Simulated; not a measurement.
# C₂H₅N: shape, modes and thermochemistry

What shape does C₂H₅N take? The plan is to relax it, check the end point by its vibrations and derive ideal-gas thermochemistry.

Computed with an electronic-structure code, Gaussian basis. Level: RKS PBE0-D4/def2-TZVP.

Plan: relaxation at PBE0-D4/def2-TZVP; harmonic vibrations at the same level.

1 further run of the same task is left out (set aside as unsound or not needed).

### 1 The starting structure

8 atoms, charge 0, spin multiplicity 1.

Atoms are counted from 1 here; the program's logs count them from 0.

Bond lengths: C1–C2 1.501 Å, C1–H4 1.090 Å, C1–H5 1.090 Å, C1–H6 1.086 Å, C2–N3 1.253 Å, C2–H7 1.087 Å, N3–H8 1.021 Å. Angles: C2–C1–H4 109.7°, C2–C1–H5 109.7°, C2–C1–H6 111.7°, H4–C1–H5 107.5°, H4–C1–H6 109.0°, H5–C1–H6 109.1°, C1–C2–N3 127.5°, C1–C2–H7 116.6°, N3–C2–H7 115.8°, C2–N3–H8 114.8°.

Coordinates:

```mol
C2H5N
  3D, bonds by distance, orders not assigned

  8  7  0  0  0  0  0  0  0  0999 V2000
   -0.4877    0.6214   -0.2797 C   0  0
    0.5950   -0.1502    0.4171 C   0  0
    0.7818   -1.3888    0.3998 N   0  0
   -0.4290    0.4490   -1.3545 H   0  0
   -1.4635    0.2708    0.0565 H   0  0
   -0.4081    1.6869   -0.0870 H   0  0
    1.3039    0.4273    1.0042 H   0  0
    0.1077   -1.9165   -0.1563 H   0  0
  1  2  8  0
  2  3  8  0
  1  4  8  0
  1  5  8  0
  1  6  8  0
  2  7  8  0
  3  8  8  0
M  END
```

The start is a GFN2-xTB geometry.

### 2 Optimising with PBE0-D4/def2-TZVP

Input file in.yaml:

```yaml
crystal:
  periodic: [false, false, false]
  atoms:
    - {symbol: C, position_ang: [-0.487710, 0.621430, -0.279750]}
    - {symbol: C, position_ang: [0.595010, -0.150180, 0.417120]}
    - {symbol: N, position_ang: [0.781840, -1.388770, 0.399800]}
    - {symbol: H, position_ang: [-0.429050, 0.448960, -1.354470]}
    - {symbol: H, position_ang: [-1.463530, 0.270820, 0.056450]}
    - {symbol: H, position_ang: [-0.408110, 1.686920, -0.087020]}
    - {symbol: H, position_ang: [1.303890, 0.427300, 1.004210]}
    - {symbol: H, position_ang: [0.107670, -1.916480, -0.156340]}
basis:
  gaussian: {orbitals: def2-TZVP}
hamiltonian: {xc: pbe0, dispersion: d4}
relax: {f_tol: 0.005, max_steps: 150}
```

Run with:

```console
dft run in.yaml --threads 2 --pin off --events-out ev --progress --plain --max-ram 32768MiB --backend cpu
```

After this run come: Vibrations by finite differences.

Q: Predict the results of all the runs planned. Wanted: point group; shift from the start; total energy; dispersion term; dipole moment; lowest, highest wavenumber; zero-point energy.

**Answer**, as computed:

| quantity | value |
| --- | --- |
| point group | Cs |
| steps | 27 |
| shift from the start (rms) | 0.498 Å |
| total energy | -3642.0249 eV |
| dispersion term | -78 meV |
| dipole moment | 2.55 D |
| lowest, highest wavenumber | 181, 3434 cm⁻¹ |
| zero-point energy | 43.1 kcal/mol |
| entropy at 298.15 K | 262.7 J/(mol K) |

The relaxed geometry lies 0.50 Å (rms) from the start; the bond that changed most is C2–N3, from 1.253 to 1.263 Å. No mode is imaginary: a true minimum at this level. The stiffest mode, 3434 cm⁻¹, is an N–H stretch. Harmonic hybrid wavenumbers usually lie a few per cent above measured fundamentals. The largest Mulliken charge, -0.32 e, sits on N3.

**Sources of the measured values.**

From NIST CCCBDB Release 22 (SRD 101), experimental dipoles, for the gas of C2H5N: dipole moment 1.9 D.

Wall-clock times with 8 atoms in the input: PBE0-D4/def2-TZVPP single point, 1.1 s; PBE0-D4/def2-TZVP relaxation, 25 s; PBE0-D4/def2-TZVP vibrational analysis, 29 s. They ran on 2 threads (processor not recorded). Each time covers all that its run computed. The program was a development build.
